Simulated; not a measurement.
# BSiH2 (doublet): PBE, r2SCAN, PBE0, B3LYP, BHLYP, wB97M-V, B2PLYP, RPA-PBE over vertical spin and charge gaps, cc-pVTZ, part 2 of 3

Gaussian basis; cc-pVTZ, all electrons in the functionals, frozen cores in the correlation of double hybrids and RPA.

### 13 PBE0, charge 1, triplet

Contents of in.yaml:

```yaml
crystal:
  periodic: [false, false, false]
  atoms:
    - {symbol: Si, position_ang: [0.000000, 0.000000, 0.634524]}
    - {symbol: B, position_ang: [0.000000, 0.000000, -1.290679]}
    - {symbol: H, position_ang: [0.000000, -1.025810, -1.918468]}
    - {symbol: H, position_ang: [0.000000, 1.025810, -1.918468]}
basis:
  gaussian: {orbitals: cc-pVTZ}
total_charge: 1
magnetization: {spin_polarized: true, initial_magnetization: 2}
hamiltonian: {xc: {name: PBE0}}
output: {orbitals: {seedname: orbitals}}
```

Started as:

```bash
> dft run in.yaml --threads 2 --pin off --events-out ev --progress --plain --max-ram 16896MiB --backend cuda --devices 0, --max-vram 18GiB
```

Output, shortened:

```text
Functional definition: PBE0
  name "PBE0"
  cite "Adamo & Barone, J. Chem. Phys. 110, 6158 (1999) doi:10.1063/1.478522"
  cite "Perdew, Burke & Ernzerhof, Phys. Rev. Lett. 77, 3865 (1996) doi:10.1103/PhysRevLett.77.3865"
  parent pbe
[...]
616 factors; their error is unknown
[...]
mean field -8570.19385340 eV, -314.9488150265 hartree, gradient 2.5e-5 eV, S^2 2.005733; 1 other end points of the search recorded, 0 dependent functions left out
reference -8570.19388004 eV, -314.9488160056 hartree; 11, 9 occupied and 81, 83 virtual orbitals, 616 factors
Total energy: -8570.19388004 eV, -314.9488160056 hartree
```

Run time: 3.2 s. Hardware: 1 × H100 (card shared with other runs) with 2 threads of AMD EPYC 7R13, shared host; peak host memory 0.81 GiB.

From the report: ⟨S²⟩ of the determinant 2.006 (pure triplet: 2.00).

From charge 0, doublet: +208.3 kcal/mol.

### 14 B3LYP, charge 0, doublet

in.yaml, as its differences from that of step 13:

```diff
@@ -9,5 +9,3 @@
   gaussian: {orbitals: cc-pVTZ}
-total_charge: 1
-magnetization: {spin_polarized: true, initial_magnetization: 2}
-hamiltonian: {xc: {name: PBE0}}
-output: {orbitals: {seedname: orbitals}}
+magnetization: {spin_polarized: true, initial_magnetization: 1}
+hamiltonian: {xc: {name: B3LYP}}
```

Launched as before.

Output, shortened:

```text
Functional definition: B3LYP
  name "B3LYP"
  cite "Stephens, Devlin, Chabalowski & Frisch, J. Phys. Chem. 98, 11623 (1994) doi:10.1021/j100096a001"
  cite "Becke, Phys. Rev. A 38, 3098 (1988) doi:10.1103/PhysRevA.38.3098"
  cite "Lee, Yang & Parr, Phys. Rev. B 37, 785 (1988) doi:10.1103/PhysRevB.37.785"
  cite "Vosko, Wilk & Nusair, Can. J. Phys. 58, 1200 (1980) doi:10.1139/p80-159"
[...]
616 factors; their error is unknown
[...]
mean field -8584.43713314 eV, -315.4722459023 hartree, gradient 1.6e-5 eV, S^2 0.753298; 3 other end points of the search recorded, 0 dependent functions left out
reference -8584.43733024 eV, -315.4722531456 hartree; 11, 10 occupied and 81, 82 virtual orbitals, 616 factors
Total energy: -8584.43733024 eV, -315.4722531456 hartree
```

It took 3 s on 1 × H100 (card shared with other runs) with 2 threads of AMD EPYC 7R13, shared host; peak host memory 0.8 GiB.

From the report: ⟨S²⟩ of the determinant 0.753 (pure doublet: 0.75).

### 15 B3LYP, charge 0, quartet

in.yaml, as its differences from that of step 14:

```diff
@@ -9,3 +9,3 @@
   gaussian: {orbitals: cc-pVTZ}
-magnetization: {spin_polarized: true, initial_magnetization: 1}
+magnetization: {spin_polarized: true, initial_magnetization: 3}
 hamiltonian: {xc: {name: B3LYP}}
```

The command is unchanged.

Output, shortened:

```text
Functional definition: B3LYP
  name "B3LYP"
  cite "Stephens, Devlin, Chabalowski & Frisch, J. Phys. Chem. 98, 11623 (1994) doi:10.1021/j100096a001"
  cite "Becke, Phys. Rev. A 38, 3098 (1988) doi:10.1103/PhysRevA.38.3098"
  cite "Lee, Yang & Parr, Phys. Rev. B 37, 785 (1988) doi:10.1103/PhysRevB.37.785"
  cite "Vosko, Wilk & Nusair, Can. J. Phys. 58, 1200 (1980) doi:10.1139/p80-159"
[...]
616 factors; their error is unknown
[...]
mean field -8583.03050751 eV, -315.4205533641 hartree, gradient 4.4e-5 eV, S^2 3.751425; 0 other end points of the search recorded, 0 dependent functions left out
reference -8583.03070716 eV, -315.4205607010 hartree; 12, 9 occupied and 80, 83 virtual orbitals, 616 factors
Total energy: -8583.03070716 eV, -315.4205607010 hartree
```

It took 2.2 s on 1 × H100 (card shared with other runs) with 2 threads of AMD EPYC 7R13, shared host; peak host memory 0.81 GiB.

From the report: ⟨S²⟩ of the determinant 3.751 (pure quartet: 3.75).

From charge 0, doublet: +32.4 kcal/mol.

### 16 B3LYP, charge 1, singlet

in.yaml, as its differences from that of step 15:

```diff
@@ -9,3 +9,4 @@
   gaussian: {orbitals: cc-pVTZ}
-magnetization: {spin_polarized: true, initial_magnetization: 3}
+total_charge: 1
+magnetization: {spin_polarized: true, initial_magnetization: 0}
 hamiltonian: {xc: {name: B3LYP}}
```

Started as:

```bash
> dft run in.yaml --threads 1 --pin off --events-out ev --progress --plain --max-ram 2816MiB --backend cpu
```

Output, shortened:

```text
Functional definition: B3LYP
  name "B3LYP"
  cite "Stephens, Devlin, Chabalowski & Frisch, J. Phys. Chem. 98, 11623 (1994) doi:10.1021/j100096a001"
  cite "Becke, Phys. Rev. A 38, 3098 (1988) doi:10.1103/PhysRevA.38.3098"
  cite "Lee, Yang & Parr, Phys. Rev. B 37, 785 (1988) doi:10.1103/PhysRevB.37.785"
  cite "Vosko, Wilk & Nusair, Can. J. Phys. 58, 1200 (1980) doi:10.1139/p80-159"
[...]
616 factors; their error is unknown
[...]
mean field -8575.86793116 eV, -315.1573335380 hartree, gradient 8.3e-6 eV, S^2 0.274992; 7 other end points of the search recorded, 0 dependent functions left out
reference -8575.86814035 eV, -315.1573412256 hartree; 10, 10 occupied and 82, 82 virtual orbitals, 616 factors
Total energy: -8575.86814035 eV, -315.1573412256 hartree
```

Wall time 4.7 s (1 thread of AMD EPYC 7R13, shared host).

From the report: ⟨S²⟩ of the determinant 0.275 (pure singlet: 0.00).

From charge 0, doublet: +197.6 kcal/mol.

### 17 B3LYP, charge 1, triplet

in.yaml, as its differences from that of step 16:

```diff
@@ -10,3 +10,3 @@
 total_charge: 1
-magnetization: {spin_polarized: true, initial_magnetization: 0}
+magnetization: {spin_polarized: true, initial_magnetization: 2}
 hamiltonian: {xc: {name: B3LYP}}
```

Started as:

```bash
> dft run in.yaml --threads 2 --pin off --events-out ev --progress --plain --max-ram 16896MiB --backend cuda --devices 0, --max-vram 18GiB
```

Output, shortened:

```text
Functional definition: B3LYP
  name "B3LYP"
  cite "Stephens, Devlin, Chabalowski & Frisch, J. Phys. Chem. 98, 11623 (1994) doi:10.1021/j100096a001"
  cite "Becke, Phys. Rev. A 38, 3098 (1988) doi:10.1103/PhysRevA.38.3098"
  cite "Lee, Yang & Parr, Phys. Rev. B 37, 785 (1988) doi:10.1103/PhysRevB.37.785"
  cite "Vosko, Wilk & Nusair, Can. J. Phys. 58, 1200 (1980) doi:10.1139/p80-159"
[...]
616 factors; their error is unknown
[...]
mean field -8575.32264098 eV, -315.1372944935 hartree, gradient 3.6e-5 eV, S^2 2.004113; 1 other end points of the search recorded, 0 dependent functions left out
reference -8575.32284703 eV, -315.1373020659 hartree; 11, 9 occupied and 81, 83 virtual orbitals, 616 factors
Total energy: -8575.32284703 eV, -315.1373020659 hartree
```

Run time: 2.9 s. Hardware: 1 × H100 (card shared with other runs) with 2 threads of AMD EPYC 7R13, shared host; peak host memory 0.8 GiB.

From the report: ⟨S²⟩ of the determinant 2.004 (pure triplet: 2.00).

From charge 0, doublet: +210.2 kcal/mol.

### 18 BHLYP, charge 0, doublet

in.yaml, as its differences from that of step 17:

```diff
@@ -9,4 +9,3 @@
   gaussian: {orbitals: cc-pVTZ}
-total_charge: 1
-magnetization: {spin_polarized: true, initial_magnetization: 2}
-hamiltonian: {xc: {name: B3LYP}}
+magnetization: {spin_polarized: true, initial_magnetization: 1}
+hamiltonian: {xc: {name: BHLYP}}
```

The command is unchanged.

Output, shortened:

```text
Functional definition: BHLYP
  name "BHLYP"
  cite "Becke, J. Chem. Phys. 98, 1372 (1993) doi:10.1063/1.464304"
  cite "Becke, Phys. Rev. A 38, 3098 (1988) doi:10.1103/PhysRevA.38.3098"
  cite "Lee, Yang & Parr, Phys. Rev. B 37, 785 (1988) doi:10.1103/PhysRevB.37.785"
[...]
662 factors; their error is unknown
[...]
mean field -8583.36932059 eV, -315.4330045150 hartree, gradient 1.9e-5 eV, S^2 0.754474; 3 other end points of the search recorded, 0 dependent functions left out
reference -8583.36945479 eV, -315.4330094466 hartree; 11, 10 occupied and 81, 82 virtual orbitals, 662 factors
Total energy: -8583.36945479 eV, -315.4330094466 hartree
```

Wall time 3.7 s (1 × H100 (card shared with other runs) with 2 threads of AMD EPYC 7R13, shared host); peak host memory 0.81 GiB.

From the report: ⟨S²⟩ of the determinant 0.754 (pure doublet: 0.75).

### 19 BHLYP, charge 1, singlet

in.yaml, as its differences from that of step 18:

```diff
@@ -9,3 +9,4 @@
   gaussian: {orbitals: cc-pVTZ}
-magnetization: {spin_polarized: true, initial_magnetization: 1}
+total_charge: 1
+magnetization: {spin_polarized: true, initial_magnetization: 0}
 hamiltonian: {xc: {name: BHLYP}}
```

Started as:

```bash
> dft run in.yaml --threads 1 --pin off --events-out ev --progress --plain --max-ram 2816MiB --backend cpu
```

Output, shortened:

```text
Functional definition: BHLYP
  name "BHLYP"
  cite "Becke, J. Chem. Phys. 98, 1372 (1993) doi:10.1063/1.464304"
  cite "Becke, Phys. Rev. A 38, 3098 (1988) doi:10.1103/PhysRevA.38.3098"
  cite "Lee, Yang & Parr, Phys. Rev. B 37, 785 (1988) doi:10.1103/PhysRevB.37.785"
[...]
662 factors; their error is unknown
[...]
mean field -8574.99026988 eV, -315.1250800808 hartree, gradient 2.4e-5 eV, S^2 0.309997; 6 other end points of the search recorded, 0 dependent functions left out
reference -8574.99041156 eV, -315.1250852877 hartree; 10, 10 occupied and 82, 82 virtual orbitals, 662 factors
Total energy: -8574.99041156 eV, -315.1250852877 hartree
```

Run time: 5.5 s. Hardware: 1 thread of AMD EPYC 7R13, shared host.

From the report: ⟨S²⟩ of the determinant 0.310 (pure singlet: 0.00).

From charge 0, doublet: +193.2 kcal/mol.

### 20 wB97M-V, charge 0, doublet

in.yaml, as its differences from that of step 19:

```diff
@@ -9,4 +9,4 @@
   gaussian: {orbitals: cc-pVTZ}
-total_charge: 1
-magnetization: {spin_polarized: true, initial_magnetization: 0}
-hamiltonian: {xc: {name: BHLYP}}
+magnetization: {spin_polarized: true, initial_magnetization: 1}
+hamiltonian: {xc: {name: wB97M-V}}
+output: {orbitals: {seedname: orbitals}}
```

Started as:

```bash
> dft run in.yaml --threads 2 --pin off --events-out ev --progress --plain --max-ram 16896MiB --backend cuda --devices 0, --max-vram 18GiB
```

Output, shortened:

```text
Functional definition: wB97M-V
  name "wB97M-V"
  cite "Mardirossian & Head-Gordon, J. Chem. Phys. 144, 214110 (2016) doi:10.1063/1.4952647"
  cite "Becke, J. Chem. Phys. 107, 8554 (1997) doi:10.1063/1.475007"
  cite "Vydrov & Van Voorhis, J. Chem. Phys. 133, 244103 (2010) doi:10.1063/1.3521275"
  # Of w^i u^j: cxij and so on, Table III.
[...]
  gx(w, u) = 1 - cx + cx01*u + cx10*w
[...]
      + integral(e_c_pw_mod_opposite_spin*gos(b97_w_opposite, b97_u_opposite)) + vv10(b, c)
616 factors; their error is unknown
133 factors; integrals over basis functions are off by at most 1.0e-4 eV
[...]
mean field -8582.58418587 eV, -315.4041513464 hartree, gradient 4.6e-5 eV, S^2 0.751756; 3 other end points of the search recorded, 0 dependent functions left out
reference -8582.58422205 eV, -315.4041526759 hartree; 11, 10 occupied and 81, 82 virtual orbitals, 616 factors
Total energy: -8582.58422205 eV, -315.4041526759 hartree
```

Run time: 6 s. Hardware: 1 × H100 (card shared with other runs) with 2 threads of AMD EPYC 7R13, shared host; peak host memory 0.86 GiB.

From the report: ⟨S²⟩ of the determinant 0.752 (pure doublet: 0.75).

### 21 wB97M-V, charge 0, quartet

in.yaml, as its differences from that of step 20:

```diff
@@ -9,4 +9,4 @@
   gaussian: {orbitals: cc-pVTZ}
-magnetization: {spin_polarized: true, initial_magnetization: 1}
+magnetization: {spin_polarized: true, initial_magnetization: 3}
 hamiltonian: {xc: {name: wB97M-V}}
-output: {orbitals: {seedname: orbitals}}
+output: {forces: true, orbitals: {seedname: orbitals}}
```

Same command.

Output:

```text
Functional definition: wB97M-V
  name "wB97M-V"
  cite "Mardirossian & Head-Gordon, J. Chem. Phys. 144, 214110 (2016) doi:10.1063/1.4952647"
  cite "Becke, J. Chem. Phys. 107, 8554 (1997) doi:10.1063/1.475007"
  cite "Vydrov & Van Voorhis, J. Chem. Phys. 133, 244103 (2010) doi:10.1063/1.3521275"
  # Of w^i u^j: cxij and so on, Table III.
  parameter omega = 0.3/bohr
  parameter cx = 0.15
  parameter cx01 = 1.007
  parameter cx10 = 0.259
  parameter css00 = 0.443
  parameter css04 = -1.437
  parameter css10 = -4.535
  parameter css20 = -3.390
  parameter css43 = 4.278
  parameter cos00 = 1.000
  parameter cos10 = 1.358
  parameter cos20 = 2.924
  parameter cos21 = -8.812
  parameter cos60 = -1.390
  parameter cos61 = 9.142
  parameter b = 6.0
  parameter c = 0.01
  gx(w, u) = 1 - cx + cx01*u + cx10*w
  gss(w, u) = css00 + css04*u^4 + css10*w + css20*w^2 + css43*w^4*u^3
  gos(w, u) = cos00 + cos10*w + (cos20 + cos21*u)*w^2 + (cos60 + cos61*u)*w^6
  exchange = spin_sum(e_x_unif_sr(omega)*gx(b97_w, b97_u_x)) + cx*exact_x_sr(omega) + exact_x_lr(omega)
  correlation = spin_sum(e_c_pw_mod_same_spin*gss(b97_w, b97_u_same))
      + integral(e_c_pw_mod_opposite_spin*gos(b97_w_opposite, b97_u_opposite)) + vv10(b, c)
616 factors; their error is unknown
133 factors; integrals over basis functions are off by at most 1.0e-4 eV
mean field evaluation 1: about -8579.7083 eV, gradient 1.3e1 eV
mean field evaluation 2: about -8580.4699 eV, gradient 8.8e0 eV
mean field evaluation 4: about -8581.0641 eV, gradient 4.6e-1 eV
mean field evaluation 8: about -8581.0816 eV, gradient 3.7e-2 eV
mean field evaluation 16: about -8581.0874 eV, gradient 4.8e-4 eV
mean field -8581.08742232 eV, -315.3491463001 hartree, gradient 8.9e-5 eV, S^2 3.751248; 0 other end points of the search recorded, 0 dependent functions left out
the calculation of the forces begins
reference -8581.08745756 eV, -315.3491475953 hartree; 12, 9 occupied and 80, 83 virtual orbitals, 616 factors
Total energy: -8581.08745756 eV, -315.3491475953 hartree
Atom 0 at     0.000000     0.000000     0.634524 Å, force     0.000000     0.000000     0.742415 eV/Å
Atom 1 at     0.000000     0.000000    -1.290679 Å, force    -0.000000    -0.000000    -1.805516 eV/Å
Atom 2 at     0.000000    -1.025810    -1.918468 Å, force     0.000000     0.067799     0.531551 eV/Å
Atom 3 at     0.000000     1.025810    -1.918468 Å, force     0.000000    -0.067799     0.531551 eV/Å
Dipole moment:    -0.000000    -0.000000     0.169098 e Å
```

It took 2.5 s on 1 × H100 (card shared with other runs) with 2 threads of AMD EPYC 7R13, shared host; peak host memory 0.85 GiB.

From the report: ⟨S²⟩ of the determinant 3.751 (pure quartet: 3.75).

From charge 0, doublet: +34.5 kcal/mol.

### 22 wB97M-V, charge 1, singlet

in.yaml, as its differences from that of step 21:

```diff
@@ -9,4 +9,5 @@
   gaussian: {orbitals: cc-pVTZ}
-magnetization: {spin_polarized: true, initial_magnetization: 3}
+total_charge: 1
+magnetization: {spin_polarized: true, initial_magnetization: 0}
 hamiltonian: {xc: {name: wB97M-V}}
-output: {forces: true, orbitals: {seedname: orbitals}}
+output: {orbitals: {seedname: orbitals}}
```

Started as:

```bash
> dft run in.yaml --threads 1 --pin off --events-out ev --progress --plain --max-ram 2816MiB --backend cpu
```

Output, shortened:

```text
Functional definition: wB97M-V
  name "wB97M-V"
  cite "Mardirossian & Head-Gordon, J. Chem. Phys. 144, 214110 (2016) doi:10.1063/1.4952647"
  cite "Becke, J. Chem. Phys. 107, 8554 (1997) doi:10.1063/1.475007"
  cite "Vydrov & Van Voorhis, J. Chem. Phys. 133, 244103 (2010) doi:10.1063/1.3521275"
  # Of w^i u^j: cxij and so on, Table III.
[...]
  gx(w, u) = 1 - cx + cx01*u + cx10*w
[...]
      + integral(e_c_pw_mod_opposite_spin*gos(b97_w_opposite, b97_u_opposite)) + vv10(b, c)
616 factors; their error is unknown
133 factors; integrals over basis functions are off by at most 1.0e-4 eV
[...]
mean field -8574.21687142 eV, -315.0966582117 hartree, gradient 1.2e-5 eV, S^2 0.000000; 2 other end points of the search recorded, 0 dependent functions left out
reference -8574.21691073 eV, -315.0966596564 hartree; 10, 10 occupied and 82, 82 virtual orbitals, 616 factors
Total energy: -8574.21691073 eV, -315.0966596564 hartree
```

It took 9.5 s on 1 thread of AMD EPYC 7R13, shared host; peak memory 0.32 GiB.

From the report: ⟨S²⟩ of the determinant 0.000 (pure singlet: 0.00).

From charge 0, doublet: +193.0 kcal/mol.

### 23 wB97M-V, charge 1, triplet

in.yaml, as its differences from that of step 22:

```diff
@@ -10,3 +10,3 @@
 total_charge: 1
-magnetization: {spin_polarized: true, initial_magnetization: 0}
+magnetization: {spin_polarized: true, initial_magnetization: 2}
 hamiltonian: {xc: {name: wB97M-V}}
```

Started as:

```bash
> dft run in.yaml --threads 2 --pin off --events-out ev --progress --plain --max-ram 16896MiB --backend cuda --devices 0, --max-vram 18GiB
```

Output, shortened:

```text
Functional definition: wB97M-V
  name "wB97M-V"
  cite "Mardirossian & Head-Gordon, J. Chem. Phys. 144, 214110 (2016) doi:10.1063/1.4952647"
  cite "Becke, J. Chem. Phys. 107, 8554 (1997) doi:10.1063/1.475007"
  cite "Vydrov & Van Voorhis, J. Chem. Phys. 133, 244103 (2010) doi:10.1063/1.3521275"
  # Of w^i u^j: cxij and so on, Table III.
[...]
  gx(w, u) = 1 - cx + cx01*u + cx10*w
[...]
      + integral(e_c_pw_mod_opposite_spin*gos(b97_w_opposite, b97_u_opposite)) + vv10(b, c)
616 factors; their error is unknown
133 factors; integrals over basis functions are off by at most 1.0e-4 eV
[...]
mean field -8573.48118695 eV, -315.0696223061 hartree, gradient 4.6e-5 eV, S^2 2.003356; 1 other end points of the search recorded, 0 dependent functions left out
reference -8573.48122431 eV, -315.0696236790 hartree; 11, 9 occupied and 81, 83 virtual orbitals, 616 factors
Total energy: -8573.48122431 eV, -315.0696236790 hartree
```

Wall time 5.5 s (1 × H100 (card shared with other runs) with 2 threads of AMD EPYC 7R13, shared host); peak host memory 0.87 GiB.

From the report: ⟨S²⟩ of the determinant 2.003 (pure triplet: 2.00).

From charge 0, doublet: +209.9 kcal/mol.

(Continued in part 3 of 3.)
